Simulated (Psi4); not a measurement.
**C4H6 (1-butyne): PBE/cc-pVDZ**

What is the energy change on altering one bond length of C4H6 (1-butyne) at PBE/cc-pVDZ? 

The calculation is run with Psi4 1.11.

**Experimental background.**

From NIST CCCBDB, for the gas: dipole moment 0.78 D.

The runs below are set against these values where they give the same quantity.

## Step 1: The molecule

C4H6 has 10 atoms, charge 0, and is taken as a singlet. SMILES: `C#CCC`. The shape is that of a PBE0-D4/def2-TZVP optimisation.

Bond lengths: C1–C2 1.201 Å, C2–C3 1.453 Å, C3–C4 1.526 Å, C1–H5 1.064 Å, C3–H6 1.095 Å, C3–H7 1.095 Å, C4–H8 1.092 Å, C4–H9 1.091 Å, C4–H10 1.091 Å. Some angles: C1–C2–C3 178.8°, C2–C3–C4 112.8°, C2–C1–H5 179.7°, C2–C3–H6 108.8°, C2–C3–H7 108.8°, C4–C3–H6 110.0°, C4–C3–H7 110.0°, C3–C4–H8 110.4°, C3–C4–H9 110.8°, C3–C4–H10 110.8°.

## Step 2: A single-point energy at PBE/cc-pVDZ

Contents of job.inp:

```
memory 2200 mb

molecule m {
  C     -1.34312284     3.17513673    -2.61033539
  C     -0.11036001     1.68066572    -1.42952112
  C      1.33303171    -0.15057338     0.02195862
  C     -0.33444373    -1.87056430     1.62837700
  H     -2.42595481     4.50399214    -3.66130657
  H      2.47196964    -1.28635547    -1.27993040
  H      2.67428372     0.86163952     1.22966369
  H      0.82359934    -3.21313912     2.68350558
  H     -1.44242795    -0.76834375     2.97342737
  H     -1.64657506    -2.93245810     0.44416123
  units au
  symmetry c1
}

set {
  basis                cc-pVDZ
  puream               true
  e_convergence        1e-09
  d_convergence        1e-08
  scf_type             pk
  dft_radial_points    99
  dft_spherical_points 590
}

e, wfn = energy('pbe', return_wfn=True)
oeprop(wfn, 'DIPOLE', 'WIBERG_LOWDIN_INDICES', 'MULLIKEN_CHARGES', title='PBE')
```

Run with:

```
psi4 -n 1 job.inp job.out
```

job.out:

```text
[...]
  Running in c1 symmetry.
[...]
  Nuclear repulsion =  103.209979327237917
[...]
  Multiplicity = 1
[...]
  Nalpha       = 15
  Nbeta        = 15
[...]
    Number of basis functions: 86
[...]
   @RKS iter   1:  -155.27911577360715   -1.44488e-01   1.02640e-02 DIIS/ADIIS
[...]
   @RKS iter  12:  -155.74800822205452   -6.62226e-12   3.17757e-09 DIIS
[...]
    Orbital Energies [Eh]
    ---------------------
    Doubly Occupied:
       1A     -9.919303     2A     -9.894502     3A     -9.889631
       4A     -9.880156     5A     -0.728043     6A     -0.652416
       7A     -0.578109     8A     -0.468417     9A     -0.417344
      10A     -0.410997    11A     -0.358077    12A     -0.326608
      13A     -0.319014    14A     -0.230563    15A     -0.228742
[...]
  @RKS Final Energy:  -155.74800822205452
   => Energetics <=
    Nuclear Repulsion Energy =            103.2099793272379173
    One-Electron Energy =                -412.3740041228441555
    Two-Electron Energy =                 177.0882930119532261
    DFT Exchange-Correlation Energy =     -23.6722764384015143
    Empirical Dispersion Energy =           0.0000000000000000
    VV10 Nonlocal Energy =                  0.0000000000000000
    Total Energy =                       -155.7480082220545228
[...]
 Multipole Moments:
 ------------------------------------------------------------------------------------
     Multipole            Electronic (a.u.)      Nuclear  (a.u.)        Total (a.u.)
 ------------------------------------------------------------------------------------
 L = 1.  Multiply by 2.5417464519 to convert [e a0] to [Debye]
 Dipole X            :         -0.3636023            0.5010480            0.1374457
 Dipole Y            :          2.9038695           -3.1222669           -0.2183974
 Dipole Z            :         -2.4561865            2.6319592            0.1757727
 Magnitude           :                                                    0.3122255
[...]
  Mulliken Charges: (a.u.)
   Center  Symbol    Alpha    Beta     Spin     Total
       1     C     3.21915  3.21915  0.00000 -0.43830
       2     C     2.82482  2.82482  0.00000  0.35035
       3     C     3.02275  3.02275  0.00000 -0.04549
       4     C     3.01871  3.01871  0.00000 -0.03742
       5     H     0.52123  0.52123  0.00000 -0.04245
       6     H     0.47355  0.47355  0.00000  0.05289
       7     H     0.47356  0.47356  0.00000  0.05287
       8     H     0.48794  0.48794  0.00000  0.02411
       9     H     0.47914  0.47914  0.00000  0.04172
      10     H     0.47914  0.47914  0.00000  0.04172
[...]
```

Wall time 23 s (1 thread of Intel Xeon Platinum 8488C (Sapphire Rapids), shared host); peak memory 0.99 GiB.

## Step 3: The distorted shape at the same level

Contents of c4h6.in:

```
memory 2200 MB

molecule geom {
  C     -1.201024     2.248608    -1.828034
  C     -0.548674     1.457768    -1.203174
  C      0.215136     0.488718    -0.435084
  C     -0.667254    -0.421462     0.414996
  H     -1.774034     2.951808    -2.384184
  H      0.817836    -0.112312    -1.124014
  H      0.924896     1.024358     0.204006
  H      0.435830    -1.700320     1.420050
  H     -1.253574     0.161808     1.126766
  H     -1.361604    -0.983392    -0.211664
  symmetry c1
}

set globals {
  basis cc-pVDZ
  puream true
  e_convergence 1e-09
  d_convergence 1e-08
  scf_type pk
  dft_radial_points 99
  dft_spherical_points 590
}

e_tot, wfn = energy('pbe', return_wfn=True)
```

Run with:

```
psi4 -i c4h6.in -o c4h6.out -n 1
```

c4h6.out:

```text
[...]
  Running in c1 symmetry.
[...]
  Nuclear repulsion =  101.001368518188016
[...]
  Multiplicity = 1
[...]
  Nalpha       = 15
  Nbeta        = 15
[...]
    Number of basis functions: 86
[...]
   @RKS iter   1:  -154.99013682658108   -3.66819e-02   1.11943e-02 DIIS/ADIIS
[...]
   @RKS iter  13:  -155.63268165907922   -4.30020e-11   8.67103e-09 DIIS
[...]
    Orbital Energies [Eh]
    ---------------------
    Doubly Occupied:
       1A     -9.947450     2A     -9.930191     3A     -9.903071
       4A     -9.893291     5A     -0.736681     6A     -0.659401
       7A     -0.573122     8A     -0.478490     9A     -0.420633
      10A     -0.418524    11A     -0.363038    12A     -0.330104
      13A     -0.258917    14A     -0.239512    15A     -0.239388
[...]
  @RKS Final Energy:  -155.63268165907922
   => Energetics <=
    Nuclear Repulsion Energy =            101.0013685181880163
    One-Electron Energy =                -407.6640518973674716
    Two-Electron Energy =                 174.5303907993907728
    DFT Exchange-Correlation Energy =     -23.5003890792905530
    Empirical Dispersion Energy =           0.0000000000000000
    VV10 Nonlocal Energy =                  0.0000000000000000
    Total Energy =                       -155.6326816590792248
[...]
 Multipole Moments:
 ------------------------------------------------------------------------------------
     Multipole            Electronic (a.u.)      Nuclear  (a.u.)        Total (a.u.)
 ------------------------------------------------------------------------------------
 L = 1.  Multiply by 2.5417464519 to convert [e a0] to [Debye]
 Dipole X            :         -0.9775446            0.9092415           -0.0683031
 Dipole Y            :          3.7671748           -3.5955051            0.1716697
 Dipole Z            :         -3.1453086            3.0038771           -0.1414316
 Magnitude           :                                                    0.2326772
[...]
```

It took 25 s on 1 thread of Intel Xeon Platinum 8488C (Sapphire Rapids), shared host; peak memory 0.98 GiB.

## Step 4: Summary of results

At PBE/cc-pVDZ:

```
                                                         quantity          value
                                        first shape: total energy  -155.74801 Eh
                                       first shape: dipole moment         0.79 D
                                         first shape: HOMO energy       -6.22 eV
                                         first shape: LUMO energy        0.45 eV
                                       first shape: HOMO–LUMO gap        6.67 eV
                                    distorted shape: total energy  -155.63268 Eh
                                   distorted shape: dipole moment         0.59 D
                                     distorted shape: HOMO energy       -6.51 eV
                                     distorted shape: LUMO energy       -2.64 eV
                                   distorted shape: HOMO–LUMO gap        3.88 eV
energy change with the C4–H8 bond stretched from 1.092 to 1.965 Å       3.138 eV
```

**Reading.** One bond (distorted shape) is far stretched, which a spin-restricted single reference describes badly; a broken-symmetry solution may lie lower. With the C4–H8 bond stretched from 1.092 to 1.965 Å the energy rises by 3.14 eV (303 kJ/mol). The first shape isn't relaxed at this level, so the change isn't measured from a minimum. A restricted reference can't describe the breaking bond well at this length. Mulliken charges (first shape) run from -0.44 on C1 to +0.35 on C2. Experiment gives 0.78 D for the dipole moment (NIST CCCBDB), so the computed value is 0.01 D (1.7 %) too high.
